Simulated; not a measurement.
BAs (zinc blende): measured values beside static-lattice DFT from the program (plane waves, PAW), each functional on its own relaxed cell.

Basis and source of the measured values:
- a, V: room temperature; as given in M J Lucero, T M Henderson, G E Scuseria, Journal of Physics Condensed Matter (2012), arXiv:1111.4515
- B₀: temperature not stated; as given in PMC11618452 (zinc blende boron arsenide), quoting Tian et al.
- gap: indirect, absorption edge; room temperature; sources disagree; as given in Joon Sang Kang, Man Li, Huan Wu et al., Applied Physics Letters (2019), arXiv:1911.11281
- C11, C12: room temperature; as given in Joon Sang Kang, Man Li, Huan Wu et al., Applied Physics Letters (2019), arXiv:1911.11281
- C44: room temperature; sources disagree; as given in Joon Sang Kang, Man Li, Huan Wu et al., Applied Physics Letters (2019), arXiv:1911.11281

```json
[
 {"quantity": "a (Å)", "measured": "4.777", "PBEsol": "?"},
 {"quantity": "V (Å³/atom)", "measured": "13.63", "PBEsol": "?"},
 {"quantity": "B₀ (GPa)", "measured": "142", "PBEsol": "?"},
 {"quantity": "gap (eV)", "measured": "1.82", "PBEsol": "?"},
 {"quantity": "C11 (GPa)", "measured": "285", "PBEsol": "?"},
 {"quantity": "C12 (GPa)", "measured": "79.5", "PBEsol": "?"},
 {"quantity": "C44 (GPa)", "measured": "149", "PBEsol": "?"}
]
```

Q: Fill in the missing entries.

A: 
- a (Å), PBEsol: 4.768
- V (Å³/atom), PBEsol: 13.55
- B₀ (GPa), PBEsol: 140
- gap (eV), PBEsol: 1.08
- C11 (GPa), PBEsol: 278
- C12 (GPa), PBEsol: 71.7
- C44 (GPa), PBEsol: 150

Where the basis is not the static lattice, differences also hold thermal and zero-point effects, which the calculations leave out.

The cell was relaxed under the symmetry of its start. Scalar-relativistic: spin–orbit coupling is off unless named, which matters more the heavier the elements.

Potentials: the earlier of the program's two PAW sets. The files were generated under PBE; for other functionals the program regenerates the frozen cores, and for LDA and PBEsol the local potential too.

The program is a plane-wave DFT code.
